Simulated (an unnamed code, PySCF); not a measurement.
Molecule: trans-butane, C4H10 (charge 0, singlet). SMILES: CCCC
Structure (B3LYP-D3(BJ)/def2-TZVP (unnamed code) minimum search):
```xyz
14

C      0.6994     1.8273     0.0005
C      0.7016     0.3014     0.0009
C     -0.7016    -0.3014    -0.0009
C     -0.6994    -1.8273    -0.0005
H      1.7140     2.2299     0.0018
H     -1.7140    -2.2299    -0.0018
H      0.1846     2.2193     0.8812
H      0.1869     2.2190    -0.8816
H     -0.1869    -2.2190     0.8816
H     -0.1846    -2.2193    -0.8812
H      1.2502    -0.0651    -0.8732
H      1.2478    -0.0648     0.8765
H     -1.2478     0.0648    -0.8765
H     -1.2502     0.0651     0.8732
```

M06-2X/6-31G* (5d) beside other levels, property by property. Set-up: dispersion terms only where a functional's name holds one; no spin-orbit coupling; atomisation electronic, to ground-state atoms; non-relativistic; UHF or UKS for open shells; 6-31G* and kin with 6d, 5d where marked; frozen cores in correlated levels. CBS marks a two-point X^-3 extrapolation of the correlation energy; Hartree-Fock from the larger set. [CCSD(T)-MP2]/basis is that difference in the basis named. Ab initio and DFT rows: single points at B3LYP-D3(BJ) geometries (unnamed code), with unscaled harmonic terms from B3LYP/6-31G* at its own minima, enthalpies of formation by atomisation with measured atoms.

Measured values: Active Thermochemical Tables 1.112 (ions: stationary electron), as tabulated in the package chemicals; Active Thermochemical Tables 1.112 (ions: stationary electron), as tabulated in the package chemicals; G2/97 table in ASE (Curtiss et al.); they hold spin-orbit and core effects, anharmonicity and other conformers. Coupled cluster (unnamed code) is a level with limits of its own, used here on species with T1 under 0.025 (0.045 for open shells) and stable references: RI-MP2/CBS(cc-pVTZ,cc-pVQZ)+[CCSD(T)-MP2]/cc-pVTZ.

```json
[
 {"property": "enthalpy of formation at 298 K (kcal/mol)", "M06-2X/6-31G* (5d) (PySCF)": "-31.8", "HF/3-21G (unnamed code)": "302.9", "M06-2X/def2-TZVPD (PySCF)": "-24.7", "wB97X-V/def2-TZVPD (unnamed code)": "-27.7", "to compare with": "-30.1 measured"},
 {"property": "C-C bond dissociation enthalpy at 298 K, to [CH2]C (C2H5) + [CH2]C (C2H5) (kcal/mol)", "M06-2X/6-31G* (5d) (PySCF)": "91.8", "HF/3-21G (unnamed code)": "59.7", "M06-2X/def2-TZVPD (PySCF)": "87.3", "wB97X-V/def2-TZVPD (unnamed code)": "87.7", "to compare with": "87.9 measured"},
 {"property": "atomisation energy (kcal/mol)", "M06-2X/6-31G* (5d) (PySCF)": "1304.4", "HF/3-21G (unnamed code)": "969.7", "M06-2X/def2-TZVPD (PySCF)": "1297.4", "wB97X-V/def2-TZVPD (unnamed code)": "1300.4", "to compare with": "1301.4 coupled cluster"},
 {"property": "C-C bond dissociation enthalpy at 298 K, to [CH3] (CH3) + [CH2]CC (kcal/mol)", "M06-2X/6-31G* (5d) (PySCF)": "94.2", "HF/3-21G (unnamed code)": "60.6", "M06-2X/def2-TZVPD (PySCF)": "89.7", "wB97X-V/def2-TZVPD (unnamed code)": "90.5", "to compare with": "90.1 coupled cluster"}
]
```

As the rows show:
- enthalpy of formation at 298 K: M06-2X/6-31G* (5d) lies 1.7 kcal/mol below the measured value.
- C-C bond dissociation enthalpy at 298 K, to [CH2]C (C2H5) + [CH2]C (C2H5): M06-2X/6-31G* (5d) lies 3.9 kcal/mol above the measured value.
- atomisation energy: M06-2X/6-31G* (5d) lies 3.0 kcal/mol above coupled cluster.
- C-C bond dissociation enthalpy at 298 K, to [CH3] (CH3) + [CH2]CC: M06-2X/6-31G* (5d) lies 4.1 kcal/mol above coupled cluster.

The properties are those with a value to compare with, at most eight drawn at random. No case is left out for the size of its miss. Left out are saddle points of the reference geometry, anions that the best level run finds unbound, excited spin states, species near biochemistry, cases with under five habitual levels, runs that failed or whose electronic state is in doubt, and table entries that another table contradicts.
